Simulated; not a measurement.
La2O3 (La2O3 or Ni2Al3 type): measured values beside static-lattice DFT from the program (plane waves, PAW), each functional on its own relaxed cell.

Basis and source of the measured values:
- a, B₀: room temperature; 300 K; as given in Juan A. Santana, Jaron T. Krogel, Paul R. C. Kent et al., The Journal of Chemical Physics (2016), arXiv:1608.06321
- c: temperature not stated; as given in arXiv:1107.4261
- gap: optical gap; temperature not stated; phase assumed; as given in arXiv:1208.0503
- ΔH_f: room temperature; 298 K; as given in Yubo Zhang, Daniil A. Kitchaev, Julia Yang et al., npj Computational Materials (2018), doi:10.1038/s41524-018-0065-z

| quantity | measured | HSE06 | LDA | PBE | r²SCAN |
|---|---|---|---|---|---|
| a (Å) | ___ | 3.919 | 3.883 | 3.941 | 3.935 |
| c (Å) | ___ | 6.139 | 5.951 | 6.188 | 6.125 |
| B₀ (GPa) | ___ | 117 | 124 | 108 | 116 |
| gap (eV) | ___ | 5.28 | 3.73 | 3.83 | 4.23 |
| ΔH_f (eV/atom) | ___ | – | -3.54 | -3.38 | -3.65 |

**Question.** Complete the blanks.

**Answer.** 
- a (Å), measured: 3.934
- c (Å), measured: 6.130
- B₀ (GPa), measured: 113
- gap (eV), measured: 5.50
- ΔH_f (eV/atom), measured: -3.72

Where the basis is not the static lattice, differences also hold thermal and zero-point effects, which the calculations leave out.

All cells were relaxed under the symmetry of their starts (and spin orders); stability against distortions was not tested throughout. Scalar-relativistic: spin–orbit coupling is off unless named, which matters more the heavier the elements.

Potentials: the earlier of the program's two PAW sets. The files were generated under PBE; for other functionals the program regenerates the frozen cores, and for LDA and PBEsol the local potential too.

The program is a plane-wave DFT code.

Formation energies count from the lowest solids of the elements computed at the same level, not from gases.
